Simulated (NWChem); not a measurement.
# CH4O (methanol) at M06-2X/6-311G(d,p)

Aim: the vertical ionisation energy of CH4O (methanol) at M06-2X/6-311G**, from 2 runs. 

The results are computed with NWChem 7.3.0.

**Measured values to compare with.**

NIST CCCBDB quotes, for the gas: vertical ionisation energy 10.96 eV.

The runs below are set against these values where they give the same quantity.

## (1) The molecule

CH4O: 6 atoms, total charge 0, spin state singlet. SMILES: `CO`. The shape is that of a PBE0-D4/def2-TZVP optimisation.

Bond lengths: C1–O2 1.409 Å, C1–H3 1.090 Å, C1–H4 1.097 Å, C1–H5 1.097 Å, O2–H6 0.959 Å. Angles: C1–O2–H6 108.5°, O2–C1–H3 107.0°, O2–C1–H4 112.4°, O2–C1–H5 112.4°, H3–C1–H4 108.1°, H3–C1–H5 108.1°, H4–C1–H5 108.6°.

## (2) The energy at M06-2X/6-311G(d,p)

struct.nw

```
start struct
memory stack 880 mb heap 220 mb global 1100 mb

geometry units angstroms noautosym nocenter noautoz
  C    -0.088400   -0.207400   -0.275700
  O    -0.165000    0.316500    1.030100
  H    -0.864700   -0.968400   -0.360900
  H     0.878800   -0.683600   -0.479200
  H    -0.272700    0.554400   -1.043400
  H     0.512100    0.988500    1.129100
end

basis spherical bse
  * library 6-311G**
end

dft
  xc m06-2x
  mult 1
  grid fine
  convergence energy 1e-08
  maxiter 100
  mulliken
  print low
end

task dft energy
```

The run is started by

```sh
$ nwchem struct.nw > struct.out
```

Log, shortened:

```text
[...]
 d= 0,ls=0.0,diis     1   -115.6599521966 -1.56D+02  7.73D-03  3.98D-01     1.5
[...]
 d= 0,ls=0.0,diis     8   -115.6983261688 -1.40D-09  5.86D-07  8.08D-09     9.6
         Total DFT energy =     -115.698326168811
      One electron energy =     -237.318477874749
           Coulomb energy =       96.646182948410
    Exchange-Corr. energy =      -15.484036779504
 Nuclear repulsion energy =       40.458005537033
[...]
      Total Density - Mulliken Population Analysis
     ---------------------------------------------
    Atom       Charge   Shell Charges
 -----------   ------   -------------------------------------------------------
    1 C    6     6.18   1.11  0.89  0.62  0.74  1.52  0.45  0.77  0.08
    2 O    8     8.43   1.09  0.91  0.97  0.99  2.04  0.82  1.61  0.01
    3 H    1     0.87   0.28  0.48  0.09  0.02
    4 H    1     0.89   0.28  0.48  0.11  0.02
    5 H    1     0.89   0.28  0.48  0.11  0.02
    6 H    1     0.75   0.27  0.37  0.04  0.07
[...]
```

Wall time 11 s (1 thread of Intel Xeon Platinum 8175M at 2.50GHz (Skylake/Cascade Lake), shared host); peak memory 0.11 GiB.

## (3) The doublet cation at the same level

job.nw

```
start job
title "CH4O M06-2X"
memory total 2200 mb
charge 1

geometry noautosym nocenter noautoz
   C     -0.088400    -0.207400    -0.275700
   O     -0.165000     0.316500     1.030100
   H     -0.864700    -0.968400    -0.360900
   H      0.878800    -0.683600    -0.479200
   H     -0.272700     0.554400    -1.043400
   H      0.512100     0.988500     1.129100
end

basis spherical bse
   C library 6-311G**
   O library 6-311G**
   H library 6-311G**
end

dft
   xc m06-2x
   mult 2
   grid fine
   convergence energy 1e-08
   maxiter 100
   mulliken
   noprint "final vectors analysis"
end

task dft energy
```

The run is started by

```sh
$ nwchem job.nw > job.out
```

Log, shortened:

```text
[...]
          Wavefunction type:  spin polarized.
          No. of atoms     :     6
          No. of electrons :    17
[...]
          Charge           :     1
          Spin multiplicity:     2
[...]
          AO basis - number of functions:    60
[...]
              XC Information
              --------------
                       M06-2X Method XC Functional
                     Hartree-Fock (Exact) Exchange  0.540
                        M06-2X Exchange Functional  1.000
                      M06-2X Correlation Potential  1.000
[...]
 d= 0,ls=0.0,diis     1   -115.0838900788 -1.56D+02  8.98D-03  4.70D-01     2.0
[...]
 d= 0,ls=0.0,diis    13   -115.2956265216 -6.12D-10  1.35D-07  8.19D-11    23.4
[...]
         Total DFT energy =     -115.295626521645
      One electron energy =     -230.852636542007
           Coulomb energy =       90.191063182544
    Exchange-Corr. energy =      -15.092058699215
 Nuclear repulsion energy =       40.458005537033
[...]
      Total Density - Mulliken Population Analysis
     ---------------------------------------------
    Atom       Charge   Shell Charges
 -----------   ------   -------------------------------------------------------
    1 C    6     6.22   1.11  0.89  0.62  0.77  1.56  0.48  0.74  0.07
    2 O    8     7.96   1.09  0.91  0.93  1.06  1.97  0.79  1.20  0.01
    3 H    1     0.75   0.27  0.44  0.02  0.02
    4 H    1     0.72   0.25  0.42  0.02  0.02
    5 H    1     0.72   0.25  0.42  0.02  0.02
    6 H    1     0.64   0.26  0.32  0.00  0.06
[...]
      <S2> =      0.7548 (Exact =     0.7500)
[...]
```

Run time: 24 s. Hardware: 1 thread of Intel Xeon Platinum 8175M at 2.50GHz (Skylake/Cascade Lake), shared host; peak memory 0.11 GiB.

## (4) What came out

Level: M06-2X/6-311G**.

| quantity | value |
| --- | --- |
| singlet CH4O: total energy | -115.69833 Eh |
| doublet cation: total energy | -115.29563 Eh |
| doublet cation: ⟨S²⟩ | 0.755 |
| vertical ionisation energy (to the doublet cation) | 10.958 eV |

In words: Removing an electron at fixed nuclei costs 10.96 eV (1057 kJ/mol). The measured vertical value is 10.96 eV (NIST CCCBDB): this level is within 0.01 eV. Mulliken charges (singlet CH4O) run from -0.43 on O2 to +0.25 on H6; they depend strongly on the basis.
